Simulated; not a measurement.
# AlBH2 (triplet): correlated methods under varied settings at scale of all distances = 2.377

Aim: run AlBH2 (triplet) at one geometry under a spread of methods, basis sets, frozen cores, active spaces and options, and see what each costs and gives.

The runs use an electronic-structure code, Gaussian basis; the settings change from run to run.

## (1) What is computed

The geometry derives from a PBE0/def2-TZVP stationary point (not a proven minimum). All distances are scaled together.

4 atoms, charge 0, spin multiplicity 3.

Atoms are counted from 1 here; the program's logs count them from 0.

No contacts short enough for the rule that draws bonds.

## (2) CCSDT(Q) on ROHF/6-31G

File in.yaml:

```yaml
crystal:
  periodic: [false, false, false]
  atoms:
    - {symbol: B, position_ang: [0.000000, 0.000000, 3.687010]}
    - {symbol: Al, position_ang: [0.000000, 0.000000, -1.255552]}
    - {symbol: H, position_ang: [0.000000, -3.354724, -2.968198]}
    - {symbol: H, position_ang: [0.000000, 3.354724, -2.968198]}
basis:
  gaussian: {orbitals: 6-31G}
magnetization: {spin_polarized: false, initial_magnetization: 2}
correlation: {method: ccsdt_q, electrons: outside_noble_gas}
scf: {lower_state_search: off}
```

Launch:

```
> dft run in.yaml --threads 1 --pin off --events-out ev --progress --plain --max-ram 2393MiB
```

The program printed, shortened:

```text
Functional definition: HF
  name "HF"
  cite "Fock, Z. Phys. 61, 126 (1930) doi:10.1007/BF01340294"
  parent pbe
[...]
528 factors; integrals over basis functions are off by at most 1.2e-7 eV
[...]
mean field -7273.81595850 eV, -267.3078061055 hartree, gradient 8.8e-7 eV, S^2 2.000000; 0 other end points of the search recorded, 0 dependent functions left out
6 core orbitals not correlated: weight in the atoms' cores, before any rotation towards them, 1.000 or more for the frozen orbitals, at most 0.000 for the correlated occupied ones
reference -7273.81595850 eV, -267.3078061055 hartree; 5, 3 occupied and 15, 17 virtual orbitals, 528 factors
second order -2.02905528 eV of doubles, -0.00271749 eV of singles
cycle   1  -2.55173858 eV  change   -8.2e-1 eV  update   1.5e-1
[...]
cycle 128  -3.95148748 eV  change   -1.1e-7 eV  update   6.8e-7
perturbative correction -0.00512118 eV, -0.0001882000 hartree
WARN: these amplitudes may be one of several solutions (largest doubles amplitude 0.54, level shift 1.95 eV)
Total energy: -7277.77256716 eV, -267.4532087918 hartree
Checks for a lower state left out: stability, starts, cluster_reference, orbital_swaps, neighbouring_geometries, increment
```

Wall time 6 s (1 thread of Intel Xeon Platinum 8488C, shared host).

From the report: correlation -3.9566 eV; T1 0.158; largest double amplitude 0.54. The report flags that the cluster equations may have other roots.

## (3) CISD/6-31G

in.yaml, as its differences from that of step 2:

```diff
@@ -8,5 +8,5 @@
 basis:
-  gaussian: {orbitals: 6-31G}
+  gaussian: {orbitals: 6-31G, fitting: {mean_field: def2-universal-jkfit}, point_charges: [{charge: 1.00, position_ang: [4.380, 0.641, -0.718]}]}
 magnetization: {spin_polarized: false, initial_magnetization: 2}
-correlation: {method: ccsdt_q, electrons: outside_noble_gas}
-scf: {lower_state_search: off}
+correlation: {active_space: {ras: {orbitals: [3, 2, 15], electrons: 8, max_holes: 2, max_particles: 2}, fixed_orbitals: true}}
+output: {forces: true}
```

Same command.

The program printed, shortened:

```text
Functional definition: HF
  name "HF"
  cite "Fock, Z. Phys. 61, 126 (1930) doi:10.1007/BF01340294"
  parent pbe
[...]
239 factors; integrals over basis functions are off by at most 1.9e-1 eV
[...]
mean field -7273.60533183 eV, -267.3000657180 hartree, gradient 1.6e-6 eV, S^2 2.000000; 11 other end points of the search recorded, 0 dependent functions left out
reference -7273.60533183 eV, -267.3000657180 hartree; 11, 9 occupied and 15, 17 virtual orbitals, 239 factors
state -7277.00720849 eV, -267.4250823795 hartree
[...]
Total energy: -7277.00720849 eV, -267.4250823795 hartree
Atom 0 at     0.000000     0.000000     3.687010 Å, force     0.010801     0.006652    -0.057538 eV/Å
Atom 1 at     0.000000     0.000000    -1.255552 Å, force    -0.108040     0.580844    -0.272437 eV/Å
Atom 2 at     0.000000    -3.354724    -2.968198 Å, force     0.000331    -0.002243    -0.004235 eV/Å
Atom 3 at     0.000000     3.354724    -2.968198 Å, force     0.110794    -0.667827     0.367179 eV/Å
Dipole moment:    -0.273298    -0.427224     0.265117 e Å
```

It took 0.69 s on 1 thread of Intel Xeon Platinum 8488C, shared host.

From the report: 19,300 determinants.

## (4) CCSD(T) on UHF/cc-pVDZ

File in.yaml:

```yaml
crystal:
  periodic: [false, false, false]
  atoms:
    - {symbol: B, position_ang: [0.000000, 0.000000, 3.687010]}
    - {symbol: Al, position_ang: [0.000000, 0.000000, -1.255552]}
    - {symbol: H, position_ang: [0.000000, -3.354724, -2.968198]}
    - {symbol: H, position_ang: [0.000000, 3.354724, -2.968198]}
basis:
  gaussian: {orbitals: cc-pVDZ, fitting: {mean_field: def2-universal-jkfit}}
magnetization: {spin_polarized: true, initial_magnetization: 2}
correlation: {method: ccsd_t, electrons: valence}
```

The command is unchanged.

The program printed, shortened:

```text
Functional definition: HF
  name "HF"
  cite "Fock, Z. Phys. 61, 126 (1930) doi:10.1007/BF01340294"
  parent pbe
[...]
239 factors; integrals over basis functions are off by at most 6.7e-1 eV
[...]
mean field -7276.46535837 eV, -267.4051697549 hartree, gradient 1.6e-6 eV, S^2 2.948566; 43 other end points of the search recorded, 0 dependent functions left out
determinant -7276.46535837 eV, -267.4051697549 hartree, with singles and doubles -7279.40921758 eV, -267.5133545852 hartree
determinant -7276.44413489 eV, -267.4043898063 hartree, with singles and doubles -7279.38551790 eV, -267.5124836382 hartree
determinant -7276.43653599 eV, -267.4041105518 hartree, with singles and doubles -7279.37889778 eV, -267.5122403533 hartree
determinant -7276.42758500 eV, -267.4037816090 hartree, with singles and doubles -7279.34780295 eV, -267.5110976391 hartree
[...]
determinant -7276.24623898 eV, -267.3971172656 hartree, with singles and doubles -7279.14618758 eV, -267.5036884110 hartree
determinant -7276.23856550 eV, -267.3968352704 hartree, with singles and doubles -7279.13965551 eV, -267.5034483619 hartree
determinant -7273.88665532 eV, -267.3104041655 hartree, with singles and doubles -7278.94005772 eV, -267.4961132784 hartree
6 core orbitals not correlated: weight in the atoms' cores, before any rotation towards them, 1.000 or more for the frozen orbitals, at most 0.000 for the correlated occupied ones
reference -7276.46535837 eV, -267.4051697549 hartree; 5, 3 occupied and 31, 33 virtual orbitals, 239 factors
second order -1.86511311 eV of doubles, -0.00000000 eV of singles
cycle   1  -2.97100269 eV  change   -1.0e-6 eV  update   4.8e-6
[...]
cycle   5  -2.97099794 eV  change    1.7e-6 eV  update   2.0e-6
perturbative correction -0.05791809 eV, -0.0021284505 hartree
Total energy: -7279.49427440 eV, -267.5164803659 hartree
```

Wall time 16 s (1 thread of Intel Xeon Platinum 8488C, shared host).

From the report: ⟨S²⟩ of the determinant 2.949 (pure triplet: 2.00); correlation -3.0289 eV; T1 0.030; largest double amplitude 0.13. The determinant is far from a pure spin state, so its energy mixes those of several spin states (harmless only where they are near-degenerate, as at dissociation).

## (5) MRCISD+Q(2,5)/6-31G

File in.yaml:

```yaml
crystal:
  periodic: [false, false, false]
  atoms:
    - {symbol: B, position_ang: [0.000000, 0.000000, 3.687010]}
    - {symbol: Al, position_ang: [0.000000, 0.000000, -1.255552]}
    - {symbol: H, position_ang: [0.000000, -3.354724, -2.968198]}
    - {symbol: H, position_ang: [0.000000, 3.354724, -2.968198]}
basis:
  gaussian: {orbitals: 6-31G}
magnetization: {spin_polarized: false, initial_magnetization: 2}
correlation: {method: fic_mrcisd_q, electrons: outside_noble_gas, active_space: {window: {electrons: 2, orbitals: 5}}}
scf: {lower_state_search: light}
```

Same command.

The program printed, shortened:

```text
Functional definition: HF
  name "HF"
  cite "Fock, Z. Phys. 61, 126 (1930) doi:10.1007/BF01340294"
  parent pbe
[...]
330 factors; integrals over basis functions are off by at most 3.7e-4 eV
[...]
mean field -7273.81592422 eV, -267.3078048457 hartree, gradient 3.1e-6 eV, S^2 2.000000; 22 other end points of the search recorded, 0 dependent functions left out
[...]
reference -7272.61234352 eV, -267.2635740705 hartree; 11, 9 occupied and 15, 17 virtual orbitals, 330 factors
state -7273.81593507 eV, -267.3078052442 hartree
contracted CI cycle   1: correlation 0.00000000 eV, 0.0000000000 hartree, residual 7.85e0 eV
contracted CI cycle   2: correlation -2.83696003 eV, -0.1042563582 hartree, residual 2.56e0 eV
contracted CI cycle   3: correlation -3.15395750 eV, -0.1159058003 hartree, residual 1.16e0 eV
contracted CI cycle   4: correlation -3.21681703 eV, -0.1182158454 hartree, residual 5.19e-1 eV
[...]
contracted CI cycle   9: correlation -3.23642352 eV, -0.1189363708 hartree, residual 1.03e-2 eV
contracted CI cycle  10: correlation -3.23642948 eV, -0.1189365896 hartree, residual 7.38e-3 eV
contracted CI cycle  11: correlation -3.23643257 eV, -0.1189367031 hartree, residual 4.86e-3 eV
contracted CI cycle  12: correlation -3.23643373 eV, -0.1189367459 hartree, residual 2.58e-3 eV
contracted CI cycle  13: correlation -3.23643406 eV, -0.1189367581 hartree, residual 1.49e-3 eV
contracted CI cycle  14: correlation -3.23643417 eV, -0.1189367620 hartree, residual 9.36e-4 eV
contracted CI cycle  15: correlation -3.23643422 eV, -0.1189367639 hartree, residual 6.19e-4 eV
contracted CI cycle  16: correlation -3.23643424 eV, -0.1189367647 hartree, residual 4.27e-4 eV
contracted CI cycle  17: correlation -3.23643425 eV, -0.1189367650 hartree, residual 2.14e-4 eV
state -7273.81593507 eV, -267.3078052442 hartree; corrected -7278.09133000 eV, -267.4649231101 hartree
WARN: 3 active orbitals are nearly empty or full. The corrections depend on them more than the energy does, and are more stable in an active space without them
Total energy: -7278.09133000 eV, -267.4649231101 hartree
```

Run time: 3.2 s. Hardware: 1 thread of Intel Xeon Platinum 8488C, shared host.

From the report: 17 determinants; active occupations 1.00, 1.00, 0.00, 0.00, 0.00. The report marks this result as in doubt.

## (6) CCSD on UHF/aug-cc-pVDZ

File in.yaml:

```yaml
crystal:
  periodic: [false, false, false]
  atoms:
    - {symbol: B, position_ang: [0.000000, 0.000000, 3.687010]}
    - {symbol: Al, position_ang: [0.000000, 0.000000, -1.255552]}
    - {symbol: H, position_ang: [0.000000, -3.354724, -2.968198]}
    - {symbol: H, position_ang: [0.000000, 3.354724, -2.968198]}
basis:
  gaussian: {orbitals: aug-cc-pVDZ, fitting: {mean_field: def2-universal-jkfit}}
magnetization: {spin_polarized: true, initial_magnetization: 2}
correlation: {method: ccsd, electrons: valence, diis_vectors: 4}
scf: {lower_state_search: off}
```

The command is unchanged.

The program printed, shortened:

```text
Functional definition: HF
  name "HF"
  cite "Fock, Z. Phys. 61, 126 (1930) doi:10.1007/BF01340294"
  parent pbe
[...]
239 factors; integrals over basis functions are off by at most 6.7e-1 eV
[...]
mean field -7276.50566894 eV, -267.4066511409 hartree, gradient 1.1e-6 eV, S^2 2.949655; 0 other end points of the search recorded, 0 dependent functions left out
6 core orbitals not correlated: weight in the atoms' cores, before any rotation towards them, 1.000 or more for the frozen orbitals, at most 0.000 for the correlated occupied ones
reference -7276.50566894 eV, -267.4066511409 hartree; 5, 3 occupied and 57, 59 virtual orbitals, 239 factors
second order -1.92669870 eV of doubles, -0.00000000 eV of singles
cycle   1  -2.57279217 eV  change   -6.5e-1 eV  update   9.3e-2
[...]
cycle  39  -3.10171697 eV  change   -7.5e-7 eV  update   1.7e-6
Total energy: -7279.60738591 eV, -267.5206371371 hartree
Checks for a lower state left out: stability, starts, cluster_reference, orbital_swaps, neighbouring_geometries, increment
```

Wall time 1.4 s (1 thread of Intel Xeon Platinum 8488C, shared host).

From the report: ⟨S²⟩ of the determinant 2.950 (pure triplet: 2.00); correlation -3.1017 eV; T1 0.045; largest double amplitude 0.07. The determinant is far from a pure spin state, so its energy mixes those of several spin states (harmless only where they are near-degenerate, as at dissociation).

## (7) CASSCF(6,4)/cc-pVDZ

File in.yaml:

```yaml
crystal:
  periodic: [false, false, false]
  atoms:
    - {symbol: B, position_ang: [0.000000, 0.000000, 3.687010]}
    - {symbol: Al, position_ang: [0.000000, 0.000000, -1.255552]}
    - {symbol: H, position_ang: [0.000000, -3.354724, -2.968198]}
    - {symbol: H, position_ang: [0.000000, 3.354724, -2.968198]}
basis:
  gaussian: {orbitals: cc-pVDZ}
magnetization: {spin_polarized: false, initial_magnetization: 2}
correlation: {active_space: {window: {electrons: 6, orbitals: 4}, states: [{multiplicity: 3, weights: [1, 1, 0.5, 1]}]}}
accuracy: high
scf: {lower_state_search: off}
```

Same command.

The program printed, shortened:

```text
Functional definition: HF
  name "HF"
  cite "Fock, Z. Phys. 61, 126 (1930) doi:10.1007/BF01340294"
  parent pbe
[...]
762 factors; integrals over basis functions are off by at most 3.7e-9 eV
[...]
mean field -7274.69217710 eV, -267.3400065451 hartree, gradient 5.1e-8 eV, S^2 2.000000; 0 other end points of the search recorded, 0 dependent functions left out
reference -7274.69217710 eV, -267.3400065451 hartree; 11, 9 occupied and 31, 33 virtual orbitals, 762 factors
state -7273.21867818 eV, -267.2858564583 hartree
state -7272.81836977 eV, -267.2711453958 hartree
state -7269.04189156 eV, -267.1323623813 hartree
state -7266.48769005 eV, -267.0384972072 hartree
Total energy: -7270.58448108 eV, -267.1890515005 hartree
Checks for a lower state left out: stability, starts, cluster_reference, orbital_swaps, neighbouring_geometries, increment
```

It took 0.54 s on 1 thread of Intel Xeon Platinum 8488C, shared host.

From the report: 16 determinants; active occupations (of the averaged states) 1.71, 1.57, 1.57, 1.14.

## (8) MRCISD+Q(relaxed)(6,4)/6-31G

File in.yaml:

```yaml
crystal:
  periodic: [false, false, false]
  atoms:
    - {symbol: B, position_ang: [0.000000, 0.000000, 3.687010]}
    - {symbol: Al, position_ang: [0.000000, 0.000000, -1.255552]}
    - {symbol: H, position_ang: [0.000000, -3.354724, -2.968198]}
    - {symbol: H, position_ang: [0.000000, 3.354724, -2.968198]}
basis:
  gaussian: {orbitals: 6-31G}
magnetization: {spin_polarized: false, initial_magnetization: 2}
correlation: {method: fic_mrcisd_q_relaxed, electrons: valence, active_space: {window: {electrons: 6, orbitals: 4}}}
```

Same command.

The program printed, shortened:

```text
Functional definition: HF
  name "HF"
  cite "Fock, Z. Phys. 61, 126 (1930) doi:10.1007/BF01340294"
  parent pbe
[...]
330 factors; integrals over basis functions are off by at most 3.7e-4 eV
[...]
mean field -7273.81592422 eV, -267.3078048457 hartree, gradient 3.1e-6 eV, S^2 2.000000; 22 other end points of the search recorded, 0 dependent functions left out
[...]
reference -7272.61234352 eV, -267.2635740705 hartree; 11, 9 occupied and 15, 17 virtual orbitals, 330 factors
state -7273.81593250 eV, -267.3078051500 hartree
contracted CI cycle   1: correlation 0.00000000 eV, 0.0000000000 hartree, residual 7.85e0 eV
contracted CI cycle   2: correlation -2.73944090 eV, -0.1006725961 hartree, residual 2.86e0 eV
contracted CI cycle   3: correlation -3.15233790 eV, -0.1158462809 hartree, residual 1.33e0 eV
contracted CI cycle   4: correlation -3.22388662 eV, -0.1184756482 hartree, residual 5.03e-1 eV
[...]
contracted CI cycle   9: correlation -3.23662135 eV, -0.1189436406 hartree, residual 1.05e-2 eV
contracted CI cycle  10: correlation -3.23662801 eV, -0.1189438856 hartree, residual 7.67e-3 eV
contracted CI cycle  11: correlation -3.23663286 eV, -0.1189440637 hartree, residual 5.85e-3 eV
contracted CI cycle  12: correlation -3.23663437 eV, -0.1189441194 hartree, residual 3.25e-3 eV
contracted CI cycle  13: correlation -3.23663478 eV, -0.1189441343 hartree, residual 1.54e-3 eV
contracted CI cycle  14: correlation -3.23663492 eV, -0.1189441394 hartree, residual 1.06e-3 eV
contracted CI cycle  15: correlation -3.23663499 eV, -0.1189441419 hartree, residual 7.35e-4 eV
contracted CI cycle  16: correlation -3.23663502 eV, -0.1189441430 hartree, residual 4.13e-4 eV
contracted CI cycle  17: correlation -3.23663502 eV, -0.1189441432 hartree, residual 1.81e-4 eV
state -7273.81593250 eV, -267.3078051500 hartree; corrected -7278.09142425 eV, -267.4649265736 hartree
WARN: 2 active orbitals are nearly empty or full. The corrections depend on them more than the energy does, and are more stable in an active space without them
Total energy: -7278.09142425 eV, -267.4649265736 hartree
```

Run time: 1.7 s. Hardware: 1 thread of Intel Xeon Platinum 8488C, shared host.

From the report: 16 determinants; active occupations 2.00, 2.00, 1.00, 1.00. The report marks this result as in doubt.

## (9) CCSD on ROHF/6-31G

in.yaml, as its differences from that of step 8:

```diff
@@ -10,2 +10,3 @@
 magnetization: {spin_polarized: false, initial_magnetization: 2}
-correlation: {method: fic_mrcisd_q_relaxed, electrons: valence, active_space: {window: {electrons: 6, orbitals: 4}}}
+correlation: {method: ccsd, electrons: outside_noble_gas, diis_vectors: 2}
+scf: {omitted_lower_state_checks: [cluster_reference]}
```

Launched as before.

The program printed, shortened:

```text
Functional definition: HF
  name "HF"
  cite "Fock, Z. Phys. 61, 126 (1930) doi:10.1007/BF01340294"
  parent pbe
[...]
330 factors; integrals over basis functions are off by at most 3.7e-4 eV
[...]
mean field -7273.81592422 eV, -267.3078048457 hartree, gradient 3.1e-6 eV, S^2 2.000000; 22 other end points of the search recorded, 0 dependent functions left out
6 core orbitals not correlated: weight in the atoms' cores, before any rotation towards them, 1.000 or more for the frozen orbitals, at most 0.000 for the correlated occupied ones
reference -7273.81592422 eV, -267.3078048457 hartree; 5, 3 occupied and 15, 17 virtual orbitals, 330 factors
second order -2.02901984 eV of doubles, -0.00271755 eV of singles
cycle   1  -2.55172179 eV  change   -8.2e-1 eV  update   1.5e-1
[...]
cycle 129  -3.85145400 eV  change   -1.3e-6 eV  update   5.2e-6
WARN: these amplitudes may be one of several solutions (largest doubles amplitude 0.55, level shift 1.95 eV)
Total energy: -7277.66737823 eV, -267.4493431697 hartree
Checks for a lower state left out: cluster_reference
```

It took 1.4 s on 1 thread of Intel Xeon Platinum 8488C, shared host.

From the report: correlation -3.8515 eV; T1 0.110; largest double amplitude 0.55. The report flags that the cluster equations may have other roots.

## (10) CASCI(4,6)/6-31G

in.yaml, as its differences from that of step 9:

```diff
@@ -8,5 +8,5 @@
 basis:
-  gaussian: {orbitals: 6-31G}
+  gaussian: {orbitals: 6-31G, fitting: {mean_field: def2-universal-jkfit}}
 magnetization: {spin_polarized: false, initial_magnetization: 2}
-correlation: {method: ccsd, electrons: outside_noble_gas, diis_vectors: 2}
-scf: {omitted_lower_state_checks: [cluster_reference]}
+correlation: {active_space: {window: {electrons: 4, orbitals: 6}, fixed_orbitals: true}}
+accuracy: high
```

The command is unchanged.

The program printed, shortened:

```text
Functional definition: HF
  name "HF"
  cite "Fock, Z. Phys. 61, 126 (1930) doi:10.1007/BF01340294"
  parent pbe
[...]
239 factors; integrals over basis functions are off by at most 1.9e-1 eV
[...]
mean field -7273.81786352 eV, -267.3078761135 hartree, gradient 1.7e-8 eV, S^2 2.000000; 22 other end points of the search recorded, 0 dependent functions left out
reference -7273.81786352 eV, -267.3078761135 hartree; 11, 9 occupied and 15, 17 virtual orbitals, 239 factors
state -7275.17315314 eV, -267.3576820884 hartree
Total energy: -7275.17315314 eV, -267.3576820884 hartree
```

Run time: 1.2 s. Hardware: 1 thread of Intel Xeon Platinum 8488C, shared host.

From the report: 125 determinants; active occupations 1.52, 1.00, 1.00, 0.45, 0.03, 0.00.

## (11) The runs in one table

Where basis and cores are those of an earlier FCI/6-31G run (-7277.7790 eV), and the state is the same kind, the miss against it is given. † marks a result that the program doubts.

```csv
level,correlated,functions,energy (eV),from FCI (meV),time
CCSDT(Q) on ROHF/6-31G †,outside noble gas,26,-7277.7726,6.4,6 s
CISD/6-31G (beside a point charge),outside noble gas,26,-7277.0072,,0.69 s
CCSD(T) on UHF/cc-pVDZ,valence,42,-7279.4943,,16 s
"MRCISD+Q(2,5)/6-31G †",outside noble gas,26,-7278.0913,-312.4,3.2 s
CCSD on UHF/aug-cc-pVDZ,valence,68,-7279.6074,,1.4 s
"CASSCF(6,4)/cc-pVDZ (mean of several states)",,42,-7270.5845,,0.54 s
"MRCISD+Q(relaxed)(6,4)/6-31G †",valence,26,-7278.0914,,1.7 s
CCSD on ROHF/6-31G †,outside noble gas,26,-7277.6674,111.6,1.4 s
"CASCI(4,6)/6-31G",,26,-7275.1732,2605.8,1.2 s
```

## (12) What came out

```
quantity                                                 value
    runs                                                     9
quickest  CASSCF(6,4)/cc-pVDZ (mean of several states), 0.54 s
 slowest                          CCSD(T) on UHF/cc-pVDZ, 16 s
```

In words: Total energies in different bases, with other cores or another treatment of relativity can't be set against each other. CCSD(T) on UHF/cc-pVDZ took 29 times as long as CASSCF(6,4)/cc-pVDZ (mean of several states); the jobs differ in more than the method. Among the correlated runs with a miss given, it spans -312 to +112 meV. Hartree-Fock, CASSCF and CASCI lack dynamic correlation by design, so their misses are mostly that.
